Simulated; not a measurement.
Cubic perovskite KTaO3

Calculation: dielectric-dependent PBE hybrid (PAW).

Run with plane-wave cutoff 460 eV, 6×6×6 k mesh, Fermi–Dirac smearing 0.01 eV, exact-exchange fraction 0.187 as found, scalar-relativistic PAW data made under PBE.

Cell: measured lattice: a = 3.989 Å, b = 3.989 Å, c = 3.989 Å, α = 90.00°, β = 90.00°, γ = 90.00°.

band gap: 3.77 eV (on the SCF k mesh)
smallest direct gap on the k points sampled: 4.40 eV

Measured, for comparison: band gap 3.64 eV (temperature not stated, not corrected to a static lattice, indirect; as tabulated in Himmetoglu and Janotti (2016), arXiv:1601.06205).

Note: cell and atoms aren't relaxed at this level (pressure 1.0 GPa).

Spin–orbit coupling is not included.

The computed numbers hold no vibrational or temperature effects.
